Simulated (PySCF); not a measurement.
# Si2H6O: geometry, NMR shifts and core binding energies

Aim: predict the NMR shifts and core binding energies of Si2H6O (`[SiH3]O[SiH3]`).

Programs: PySCF 2.14.0, with density-fitted response routines of our own. Each step states its level of theory. These are calculated values for one molecule in the gas phase, unless marked as measured. Atoms count from 0, in the outputs and in this text.

**The experiment to reproduce.**

Motozaki, Otsuka, Endo, Chong, Polym. J. 2004, 36, 600 reports, for the gas: Si2p binding energy of Si0 107.81 eV.

The runs below are set against these values where they give the same quantity.

## (1) The starting structure

9 atoms, charge 0, multiplicity 1; geometry from: GFN2-xTB. The atoms were then displaced at random by about 0.01 Å, so the start is not that level's minimum.

Bonds of the start (Å): Si0–O1 1.59, O1–Si2 1.60, Si0–H3 1.48, Si0–H4 1.46, Si0–H5 1.46, Si2–H6 1.47, Si2–H7 1.47, Si2–H8 1.49.

## (2) Geometry optimisation at PBE0-D3(BJ)/def2-TZVP

What the job is given:

```
{"job": {"xc": "PBE0", "basis": "def2-TZVP", "d3": "d3bj", "grid": 2, "shake": 0.01, "kind": "geom"}, "charge": 0, "multiplicity": 1}
Si    -1.572150    -0.242940     0.084160
O      0.014720    -0.109580     0.088650
Si     1.577120     0.207280    -0.086500
H     -2.088640     1.025790    -0.487530
H     -1.927180    -1.380320    -0.761350
H     -1.992810    -0.395080     1.471880
H      2.266110    -1.091480    -0.191940
H      1.774610     1.023450    -1.290290
H      2.006040     0.945730     1.139190
```

Run with:

```
$ OMP_NUM_THREADS=1 python probes_run.py task.json out
```

One launch serves the whole session: the jobs run in the order shown.

The log of the run:

```text
step   0  E = -657.60395893  max force = 0.010945
step   1  E = -657.60731351  max force = 0.002609
step   2  E = -657.60755364  max force = 0.000747
step   3  E = -657.60756425  max force = 0.000587
step   4  E = -657.60757613  max force = 0.000608
step   5  E = -657.60762118  max force = 0.002417
step   6  E = -657.60771736  max force = 0.006344
step   7  E = -657.60781531  max force = 0.006232
step   8  E = -657.60800523  max force = 0.001249
step   9  E = -657.60802451  max force = 0.001056
step  10  E = -657.60806783  max force = 0.000635
step  11  E = -657.60807251  max force = 0.000171
optimisation converged
```

Run time: 54 s. Hardware: 1 thread of Arm Neoverse V2, shared host; peak memory 0.57 GiB.

Relaxation path:

```csv
step,energy from step 0 (eV),largest force component (eV/Å)
0,0.0000,0.5628
1,-0.0913,0.1342
2,-0.0978,0.0384
3,-0.0981,0.0302
4,-0.0984,0.0313
5,-0.0997,0.1243
6,-0.1023,0.3262
7,-0.1049,0.3205
8,-0.1101,0.0642
9,-0.1106,0.0543
10,-0.1118,0.0327
11,-0.1119,0.0088
```

Close pairs (by a distance rule), those that changed most:

```csv
bond,before (Å),after (Å),change (Å)
Si0–O1,1.592,1.634,+0.041
O1–Si2,1.604,1.634,+0.030
Si0–H5,1.458,1.484,+0.025
Si0–H4,1.461,1.485,+0.024
Si2–H7,1.468,1.487,+0.020
Si2–H6,1.474,1.484,+0.010
Si2–H8,1.494,1.484,-0.009
Si0–H3,1.484,1.487,+0.003
```

The end geometry stands in the next job.

```csv
at the end point,value
point group (found at 0.08 Å tolerance),C2
"rotational constants (GHz, main isotopes)","34.922, 2.997, 2.951"
dipole moment (D),0.30
```

## (3) NMR shieldings: PBE0/pcSseg-2

What the job is given:

```
{"job": {"kind": "nmr", "xc": "PBE0", "basis": "pcSseg-2"}, "charge": 0, "multiplicity": 1}
Si    -1.543266    -0.220948     0.105259
O      0.067282    -0.337980     0.353152
Si     1.551730     0.221002    -0.039899
H     -1.857828     1.025687    -0.642436
H     -2.013536    -1.391636    -0.677458
H     -2.230656    -0.197075     1.419689
H      2.415226    -0.925449    -0.415956
H      1.457122     1.167871    -1.182906
H      2.142125     0.920330     1.128859
```

With the program's defaults for keys left out, this is: GIAO PBE0/pcSseg-2 NMR shielding, non-relativistic, gas phase.

The log of the run:

```text
coarse grid: 8056 points
cycle   1  E = -657.5154012204  dE =  6.336e-03  |g| = 7.525e-01  |ddm| = 2.120e+00
cycle   2  E = -657.2998718903  dE =  2.155e-01  |g| = 1.291e+00  |ddm| = 9.831e-01
cycle   3  E = -657.6095337204  dE = -3.097e-01  |g| = 7.118e-02  |ddm| = 7.177e-01
cycle   4  E = -657.6105197339  dE = -9.860e-04  |g| = 1.780e-02  |ddm| = 5.926e-02
cycle   5  E = -657.6105660015  dE = -4.627e-05  |g| = 1.355e-03  |ddm| = 1.310e-02
cycle   6  E = -657.6105664515  dE = -4.500e-07  |g| = 3.138e-04  |ddm| = 1.589e-03
final grid: 67296 points
cycle   7  E = -657.6155900728  dE = -2.258e-05  |g| = 4.594e-03  |ddm| = 1.361e-02
cycle   8  E = -657.6155846552  dE =  5.418e-06  |g| = 7.144e-03  |ddm| = 4.820e-03
cycle   9  E = -657.6155932773  dE = -8.622e-06  |g| = 3.233e-04  |ddm| = 3.130e-03
cycle  10  E = -657.6155932957  dE = -1.836e-08  |g| = 4.044e-05  |ddm| = 1.892e-04
cycle  11  E = -657.6155932959  dE = -2.265e-10  |g| = 4.333e-06  |ddm| = 3.160e-05
converged SCF energy = -657.6155932959

GIAO shielding tensors (ppm)
atom      isotropic    diamagn.    paramagn.     s11        s22        s33       span
  0 Si     382.171     876.947    -494.776    338.585    344.268    463.661    125.076
  1 O      328.440     396.759     -68.319    271.711    355.323    358.286     86.576
  2 Si     382.096     876.942    -494.845    338.688    344.082    463.519    124.831
  3 H       26.297      28.928      -2.631     23.519     24.754     30.617      7.098
  4 H       26.313      28.546      -2.233     23.347     24.599     30.994      7.647
  5 H       26.308      28.447      -2.139     23.375     24.606     30.945      7.570
  6 H       26.305      28.476      -2.171     23.368     24.605     30.943      7.575
  7 H       26.296      28.935      -2.639     23.519     24.758     30.610      7.092
  8 H       26.315      28.498      -2.183     23.350     24.600     30.996      7.646
```

Run time: 10 s. Hardware: 1 thread of Arm Neoverse V2, shared host; peak memory 1.1 GiB.

Shifts follow as δ = σ(reference) − σ, with reference shieldings (ppm) from runs at the same level and on the same kind of geometry: 1H TMS 31.52, 29Si TMS 342.2, 17O H2O 329.5. The references are single molecules in the gas phase, so shifts against H2O, NH3, PH3, H3PO4 or CFCl3 are not on the usual liquid scales and can be off by tens of ppm. Atoms listed in one row are averaged.

```csv
atoms,environment,σ (ppm),δ (ppm)
"H3, H4, H5, H6, H7, H8",hydrogen on a silicon bonded to O,26.31,5.22
"Si0, Si2","silicon bonded to O, 3 H",382.1,-39.9
O1,oxygen bonded to 2 Si,328.4,1.1
```

Charges from the same density, by scheme (e):

```csv
atoms,Mulliken,IAO,Hirshfeld,ESP fit
"Si0, Si2",0.79,0.89,0.39,0.49
O1,-0.72,-0.89,-0.31,-0.36
```

Mayer bond orders: Si0–O1 0.89, O1–Si2 0.89.

## (4) X-ray photoelectron lines: SCAN, X2C

Same as in step 3 but for these lines:

```diff
@@ -1,2 +1,2 @@
-{"job": {"kind": "nmr", "xc": "PBE0", "basis": "pcSseg-2"}, "charge": 0, "multiplicity": 1}
+{"job": {"kind": "xps", "basis": "pcX-3", "basis_other": "pcseg-2"}, "charge": 0, "multiplicity": 1}
 Si    -1.543266    -0.220948     0.105259
```

With the program's defaults for keys left out, this is: delta-SCF UKS SCAN, pcX-3 on the ionised atom, pcseg-2 elsewhere, spin-free X2C.

The log of the run:

```text
ground state, core basis on atom 0 (Si), 247 functions
  cycle   1  E = -659.04578598  |g| = 8.08e-01
  cycle   2  E = -658.58616423  |g| = 1.71e+00
  cycle   3  E = -659.15709764  |g| = 1.12e-01
  cycle   4  E = -659.15995085  |g| = 2.89e-02
  cycle   5  E = -659.16014952  |g| = 4.73e-03
  cycle   6  E = -659.16015381  |g| = 1.52e-03
  cycle   7  E = -659.16015223  |g| = 3.49e-04
  E(ground) = -659.18368871 Eh
hole in Si 1s of atom 0
  cycle   1  E = -590.21278619  |g| = 4.35e+00
  cycle   2  E = -589.73223744  |g| = 2.31e+00
  cycle   3  E = -590.74769227  |g| = 8.95e-01
  cycle   4  E = -591.24502322  |g| = 1.81e-01
  cycle   5  E = -591.25517921  |g| = 8.86e-02
  cycle   6  E = -591.25647387  |g| = 6.85e-02
  cycle   7  E = -591.25814850  |g| = 1.35e-02
  cycle   8  E = -591.25822652  |g| = 1.66e-03
  cycle   9  E = -591.25822788  |g| = 5.72e-04
  cycle  10  E = -591.25822682  |g| = 2.27e-04
  E(ion) = -591.28902722 Eh   <S^2> = 0.7522   hole on atom = 1.000   binding energy = 1847.508 eV
hole in Si 2p of atom 0
  cycle   1  E = -654.87417839  |g| = 1.25e+00
  cycle   2  E = -654.85012443  |g| = 1.01e+00
  cycle   3  E = -655.15824435  |g| = 2.68e-01
  cycle   4  E = -655.17958480  |g| = 1.63e-01
  cycle   5  E = -655.18861279  |g| = 4.12e-02
  cycle   6  E = -655.18938312  |g| = 6.13e-03
  cycle   7  E = -655.18939621  |g| = 2.18e-03
  cycle   8  E = -655.18939689  |g| = 2.17e-04
  E(ion) = -655.22268485 Eh   <S^2> = 0.7516   hole on atom = 1.003   binding energy = 107.784 eV
  2p3/2 = 107.537 eV   2p1/2 = 108.163 eV
ground state, core basis on atom 1 (O), 236 functions
  cycle   1  E = -659.08043449  |g| = 1.92e-01
  cycle   2  E = -659.08013110  |g| = 4.95e-02
  cycle   3  E = -659.07923518  |g| = 8.79e-02
  cycle   4  E = -659.08054803  |g| = 2.06e-03
  cycle   5  E = -659.08055137  |g| = 2.67e-04
  E(ground) = -659.13973924 Eh
hole in O 1s of atom 1
  cycle   1  E = -638.47481922  |g| = 2.23e+00
  cycle   2  E = -638.05958937  |g| = 2.19e+00
  cycle   3  E = -639.26146867  |g| = 3.73e-01
  cycle   4  E = -639.29933243  |g| = 7.13e-02
  cycle   5  E = -639.30151978  |g| = 1.84e-02
  cycle   6  E = -639.30171783  |g| = 3.41e-03
  cycle   7  E = -639.30172389  |g| = 1.28e-03
  cycle   8  E = -639.30172517  |g| = 3.06e-04
  E(ion) = -639.36150032 Eh   <S^2> = 0.7617   hole on atom = 1.000   binding energy = 538.193 eV
```

It took 18 s on 1 thread of Arm Neoverse V2, shared host; peak memory 0.85 GiB.

Binding energies by hole, beside the orbital energy of the ground state; the difference holds orbital relaxation and, for a density functional, its self-interaction error:

```csv
hole,stands for,environment,ΔSCF (eV; 2p as the shell's mean),−ε (eV),⟨S²⟩,measured (eV)
Si1s on Si0,"Si0, Si2","silicon bonded to O, 3 H",1847.51,1794.0,0.752,–
Si2p on Si0,"Si0, Si2","silicon bonded to O, 3 H",107.75,96.7,0.752,107.81
O1s on O1,O1,oxygen bonded to 2 Si,538.19,516.7,0.762,–
```

Measured: gas; Motozaki, Otsuka, Endo, Chong, Polym. J. 2004, 36, 600.

Each hole run stands for the others of its class of like atoms.

With the spin-orbit splitting: Si0 2p3/2 107.54, 2p1/2 108.16 eV. The table gives each 2p level as the mean over the whole 2p shell (two parts 2p3/2, one part 2p1/2), which differs a little from the single hole in the log.

## (5) What came out

```
                                                                quantity                  value
                                                             point group                     C2
                                    rotational constants (main isotopes)  34.92, 3.00, 2.95 GHz
  1H shifts against TMS (PBE0/pcSseg-2, means over atoms taken as alike)               5.22 ppm
29Si shifts against TMS (PBE0/pcSseg-2, means over atoms taken as alike)              -39.9 ppm
                                  17O shifts against H2O (PBE0/pcSseg-2)                1.1 ppm
                                       Si1s binding energies, SCAN/pcX-3         Si0 1847.51 eV
                                       Si2p binding energies, SCAN/pcX-3          Si0 107.75 eV
                                        O1s binding energies, SCAN/pcX-3           O1 538.19 eV
```

What this shows: Over 11 steps the energy fell by 0.112 eV; of the close pairs, Si0–O1 changed most, 1.592 to 1.634 Å. No frequency check was run at this level, so the end point may be a saddle. At PBE0/pcSseg-2: The widest tensor belongs to Si0, Si2: span 125 ppm, with a paramagnetic part of -495 ppm. At SCAN/pcX-3 the measured binding energy compared here is missed by -0.06 eV.
